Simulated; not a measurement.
# LiMgH (singlet): correlated methods under varied settings at distance Li1–Mg2 = 3.073 Å

What do other methods and options give for LiMgH (singlet) at this geometry, and how long do they take?

Method: the settings change from run to run; program: unnamed code, Gaussian basis.

39 further runs of the same task are left out: 22 for a known fault of the program, 9 that didn't finish, 8 set aside as unsound or not needed. Runs told in other sessions of the task aren't counted.

## (1) What is computed

The geometry derives from a PBE0/def2-TZVP stationary point (not a proven minimum). One bond is set to the value named and the two fragments are kept rigid.

3 atoms, charge 0, spin multiplicity 1.

Atoms are counted from 1 here; the program's logs count them from 0.

Bond lengths: Mg2–H3 1.746 Å.

## (2) CCSD(T) on RHF/cc-pVTZ

in.yaml

```yaml
crystal:
  periodic: [false, false, false]
  atoms:
    - {symbol: Li, position_ang: [0.000000, 0.000000, 2.630767]}
    - {symbol: Mg, position_ang: [0.000000, 0.000000, -0.442233]}
    - {symbol: H, position_ang: [0.000000, 0.000000, -2.188533]}
basis:
  gaussian: {orbitals: cc-pVTZ}
magnetization: {spin_polarized: false}
correlation: {method: ccsd_t, electrons: all, diis_vectors: 1}
```

Started as:

```console
> dft run in.yaml --threads 1 --pin off --events-out ev --progress --plain --max-ram 2393MiB
```

Log, shortened:

```text
Functional definition: HF
  name "HF"
  cite "Fock, Z. Phys. 61, 126 (1930) doi:10.1007/BF01340294"
  parent pbe
[...]
437 factors; integrals over basis functions are off by at most 1.1e-3 eV
[...]
mean field -5649.39803477 eV, -207.6115484782 hartree, gradient 1.8e-6 eV, S^2 0.000000; 0 other end points of the search recorded, 0 dependent functions left out
reference -5649.39803477 eV, -207.6115484782 hartree; 8, 8 occupied and 70, 70 virtual orbitals, 437 factors
second order -2.31557489 eV of doubles, -0.00000000 eV of singles
cycle   1  -2.65376252 eV  change   -3.4e-1 eV  update   6.8e-2
[...]
cycle  17  -2.86079958 eV  change   -5.0e-6 eV  update   9.5e-6
perturbative correction -0.05106572 eV, -0.0018766305 hartree
Total energy: -5652.30990007 eV, -207.7185575542 hartree
```

Run time: 1.4 s. Hardware: 1 thread of Arm Neoverse V2, shared host.

From the report: correlation -2.9119 eV; T1 0.007; largest double amplitude 0.06.

## (3) BCCD on RHF/STO-3G

in.yaml, as its differences from that of step 2:

```diff
@@ -7,4 +7,5 @@
 basis:
-  gaussian: {orbitals: cc-pVTZ}
+  gaussian: {orbitals: STO-3G}
 magnetization: {spin_polarized: false}
-correlation: {method: ccsd_t, electrons: all, diis_vectors: 1}
+correlation: {method: bccd, electrons: all}
+output: {forces: true}
```

Launched as before.

Log, shortened:

```text
Functional definition: HF
  name "HF"
  cite "Fock, Z. Phys. 61, 126 (1930) doi:10.1007/BF01340294"
  parent pbe
[...]
153 factors; integrals over basis functions are off by at most 1.2e-3 eV
[...]
mean field -5578.35188508 eV, -205.0006506340 hartree, gradient 5.4e-6 eV, S^2 0.000000; 0 other end points of the search recorded, 0 dependent functions left out; unrestricted orbitals would lower it
reference -5578.35188508 eV, -205.0006506340 hartree; 8, 8 occupied and 7, 7 virtual orbitals, 153 factors
second order -1.25940687 eV of doubles, -0.00000000 eV of singles
cycle   1  -1.48525120 eV  change   -2.3e-1 eV  update   6.9e-2
[...]
cycle  12  -1.68814236 eV  change    1.4e-6 eV  update   3.4e-6
[...]
Total energy: -5580.04002744 eV, -205.0626887213 hartree
Atom 0 at     0.000000     0.000000     2.630767 Å, force    -0.000000    -0.000000    -1.892050 eV/Å
Atom 1 at     0.000000     0.000000    -0.442233 Å, force    -0.000000     0.000000    -0.850373 eV/Å
Atom 2 at     0.000000     0.000000    -2.188533 Å, force    -0.000000     0.000000     2.742423 eV/Å
Dipole moment:     0.000000     0.000000    -0.358107 e Å
```

It took 0.21 s on 1 thread of Arm Neoverse V2, shared host.

From the report: correlation -1.6881 eV; largest double amplitude 0.15.

## (4) MP2 on RHF/pcseg-2

in.yaml, as its differences from that of step 3:

```diff
@@ -7,5 +7,6 @@
 basis:
-  gaussian: {orbitals: STO-3G}
+  gaussian: {orbitals: pcseg-2, point_charges: [{charge: 0.50, position_ang: [3.602, -0.058, 0.758]}]}
 magnetization: {spin_polarized: false}
-correlation: {method: bccd, electrons: all}
+correlation: {method: mp2, electrons: all}
+scf: {lower_state_search: off}
 output: {forces: true}
```

The command is unchanged.

Log, shortened:

```text
Functional definition: HF
  name "HF"
  cite "Fock, Z. Phys. 61, 126 (1930) doi:10.1007/BF01340294"
  parent pbe
[...]
399 factors; integrals over basis functions are off by at most 8.1e-4 eV
[...]
mean field -5649.28089299 eV, -207.6072435974 hartree, gradient 8.8e-6 eV, S^2 0.000000; 0 other end points of the search recorded, 0 dependent functions left out
reference -5649.28089299 eV, -207.6072435974 hartree; 8, 8 occupied and 40, 40 virtual orbitals, 399 factors
second order -1.96217001 eV of doubles, -0.00000000 eV of singles
[...]
Total energy: -5651.24306301 eV, -207.6793520154 hartree
Atom 0 at     0.000000     0.000000     2.630767 Å, force     0.038219    -0.000615    -0.436218 eV/Å
Atom 1 at     0.000000     0.000000    -0.442233 Å, force     0.160680    -0.002587     0.256293 eV/Å
Atom 2 at     0.000000     0.000000    -2.188533 Å, force    -0.031370     0.000505     0.187934 eV/Å
Dipole moment:    -0.530592     0.008544     1.349345 e Å
Checks for a lower state left out: starts, cluster_reference, orbital_swaps, neighbouring_geometries, increment
```

Run time: 0.3 s. Hardware: 1 thread of Arm Neoverse V2, shared host.

## (5) NEVPT2(14,7)/6-31G

in.yaml

```yaml
crystal:
  periodic: [false, false, false]
  atoms:
    - {symbol: Li, position_ang: [0.000000, 0.000000, 2.630767]}
    - {symbol: Mg, position_ang: [0.000000, 0.000000, -0.442233]}
    - {symbol: H, position_ang: [0.000000, 0.000000, -2.188533]}
basis:
  gaussian: {orbitals: 6-31G}
correlation: {method: sc_nevpt2, electrons: all, active_space: {window: {electrons: 14, orbitals: 7}}}
```

The command is unchanged.

Log:

```text
Functional definition: HF
  name "HF"
  cite "Fock, Z. Phys. 61, 126 (1930) doi:10.1007/BF01340294"
  parent pbe
  exchange = exact_x
  correlation = 0
290 factors; integrals over basis functions are off by at most 9.7e-5 eV
mean field evaluation 1: about -5648.1330 eV, gradient 6.6e0 eV
mean field evaluation 2: about -5648.1601 eV, gradient 6.7e0 eV
mean field evaluation 4: about -5648.6747 eV, gradient 4.0e-1 eV
mean field evaluation 8: about -5648.6766 eV, gradient 2.4e-4 eV
mean field -5648.67656098 eV, -207.5850348056 hartree, gradient 3.1e-6 eV, S^2 0.000000; 0 other end points of the search recorded, 0 dependent functions left out
reference -5648.67656098 eV, -207.5850348056 hartree; 8, 8 occupied and 16, 16 virtual orbitals, 290 factors
state -5648.67656098 eV, -207.5850348056 hartree
state -5648.67656098 eV, -207.5850348056 hartree; corrected -5649.18242253 eV, -207.6036248744 hartree
WARN: 7 active orbitals are nearly empty or full. The corrections depend on them more than the energy does, and are more stable in an active space without them
Total energy: -5649.18242253 eV, -207.6036248744 hartree
```

Wall time 0.15 s (1 thread of Arm Neoverse V2, shared host).

From the report: 1 determinant; active occupations 2.00, 2.00, 2.00, 2.00, 2.00, 2.00, 2.00. The report marks this result as in doubt.

## (6) CCSD(T)/6-31G

in.yaml, as its differences from that of step 5:

```diff
@@ -8,2 +8,5 @@
   gaussian: {orbitals: 6-31G}
-correlation: {method: sc_nevpt2, electrons: all, active_space: {window: {electrons: 14, orbitals: 7}}}
+magnetization: {spin_polarized: false}
+hamiltonian: {xc: {name: B3LYP}}
+correlation: {method: ccsd_t, electrons: outside_noble_gas, diis_vectors: 4}
+accuracy: high
```

Launched as before.

Log, shortened:

```text
Functional definition: B3LYP
  name "B3LYP"
  cite "Stephens, Devlin, Chabalowski & Frisch, J. Phys. Chem. 98, 11623 (1994) doi:10.1021/j100096a001"
  cite "Becke, Phys. Rev. A 38, 3098 (1988) doi:10.1103/PhysRevA.38.3098"
  cite "Lee, Yang & Parr, Phys. Rev. B 37, 785 (1988) doi:10.1103/PhysRevB.37.785"
  cite "Vosko, Wilk & Nusair, Can. J. Phys. 58, 1200 (1980) doi:10.1139/p80-159"
[...]
511 factors; integrals over basis functions are off by at most 3.3e-9 eV
[...]
mean field -5664.51405812 eV, -208.1670520905 hartree, gradient 3.9e-9 eV, S^2 0.000000; 0 other end points of the search recorded, 0 dependent functions left out
6 core orbitals not correlated: weight in the atoms' cores, before any rotation towards them, 1.000 or more for the frozen orbitals, at most 0.000 for the correlated occupied ones
reference -5648.53534446 eV, -207.5798451941 hartree; 2, 2 occupied and 16, 16 virtual orbitals, 511 factors
second order -0.79608270 eV of doubles, -0.05988164 eV of singles
cycle   1  -1.07052361 eV  change   -2.2e-1 eV  update   6.3e-2
[...]
cycle  30  -1.22006046 eV  change   2.9e-10 eV  update  2.0e-10
perturbative correction -0.01471814 eV, -0.0005408816 hartree
Total energy: -5649.77012306 eV, -207.6252224708 hartree
```

It took 1.6 s on 1 thread of Arm Neoverse V2, shared host.

From the report: correlation -1.2348 eV; T1 0.021; largest double amplitude 0.09. The orbitals are Kohn-Sham ones, so correlation energy and T1 don't compare with those on Hartree-Fock orbitals.

## (7) CCSDT(Q)/B on UHF/6-31++G**

in.yaml

```yaml
crystal:
  periodic: [false, false, false]
  atoms:
    - {symbol: Li, position_ang: [0.000000, 0.000000, 2.630767]}
    - {symbol: Mg, position_ang: [0.000000, 0.000000, -0.442233]}
    - {symbol: H, position_ang: [0.000000, 0.000000, -2.188533]}
basis:
  gaussian: {orbitals: "6-31++G**", fitting: {mean_field: def2-universal-jkfit}}
magnetization: {spin_polarized: true, initial_magnetization: 0}
correlation: {method: ccsdt_q_b, electrons: outside_noble_gas}
scf: {lower_state_search: full}
output: {forces: true}
```

The command is unchanged.

Log, shortened:

```text
Functional definition: HF
  name "HF"
  cite "Fock, Z. Phys. 61, 126 (1930) doi:10.1007/BF01340294"
  parent pbe
[...]
181 factors; integrals over basis functions are off by at most 5.3e-1 eV
[...]
mean field -5648.83343844 eV, -207.5907999458 hartree, gradient 1.3e-6 eV, S^2 0.000000; 6 other end points of the search recorded, 0 dependent functions left out
determinant -5648.83343844 eV, -207.5907999458 hartree, with singles and doubles -5650.49917161 eV, -207.6520145108 hartree
determinant -5647.20346379 eV, -207.5308994824 hartree, with singles and doubles -5648.49176116 eV, -207.5782435376 hartree
determinant -5646.84111073 eV, -207.5175832529 hartree, with singles and doubles -5648.41802831 eV, -207.5755339051 hartree
6 core orbitals not correlated: weight in the atoms' cores, before any rotation towards them, 1.000 or more for the frozen orbitals, at most 0.000 for the correlated occupied ones
reference -5648.83343844 eV, -207.5907999458 hartree; 2, 2 occupied and 40, 40 virtual orbitals, 181 factors
second order -1.16079893 eV of doubles, -0.00000000 eV of singles
cycle   1  -1.44701929 eV  change   -2.9e-1 eV  update   6.8e-2
[...]
cycle  18  -1.65331020 eV  change    7.0e-8 eV  update   7.8e-8
perturbative correction -0.00081669 eV, -0.0000300128 hartree
[...]
Total energy: -5650.48756533 eV, -207.6515879879 hartree
Atom 0 at     0.000000     0.000000     2.630767 Å, force     0.000000    -0.000000    -0.515075 eV/Å
Atom 1 at     0.000000     0.000000    -0.442233 Å, force    -0.000000     0.000000     0.530692 eV/Å
Atom 2 at     0.000000     0.000000    -2.188533 Å, force     0.000000     0.000000    -0.015618 eV/Å
Dipole moment:     0.000000    -0.000000     1.222191 e Å
```

Run time: 17 s. Hardware: 1 thread of Arm Neoverse V2, shared host; peak memory 0.67 GiB.

From the report: ⟨S²⟩ of the determinant 0.000 (pure singlet: 0.00); correlation -1.6541 eV; T1 0.016; largest double amplitude 0.04.

## (8) The runs in one table

 † marks a result that the program doubts.

```
                                     level         correlated  functions  energy (eV)    time
                    CCSD(T) on RHF/cc-pVTZ                all         78   -5652.3099   1.4 s
                        BCCD on RHF/STO-3G                all         15   -5580.0400  0.21 s
MP2 on RHF/pcseg-2 (beside a point charge)                all         48   -5651.2431   0.3 s
                      NEVPT2(14,7)/6-31G †                all         24   -5649.1824  0.15 s
         CCSD(T)/6-31G (on B3LYP orbitals)  outside noble gas         24   -5649.7701   1.6 s
               CCSDT(Q)/B on UHF/6-31++G**  outside noble gas         48   -5650.4876    17 s
```

## (9) What came out

| quantity | value |
| --- | --- |
| runs | 6 |
| quickest | NEVPT2(14,7)/6-31G †, 0.15 s |
| slowest | CCSDT(Q)/B on UHF/6-31++G**, 17 s |

**Reading.** Total energies in different bases, with other cores or another treatment of relativity can't be set against each other. CCSDT(Q)/B on UHF/6-31++G** took 113 times as long as NEVPT2(14,7)/6-31G †; the jobs differ in more than the method.
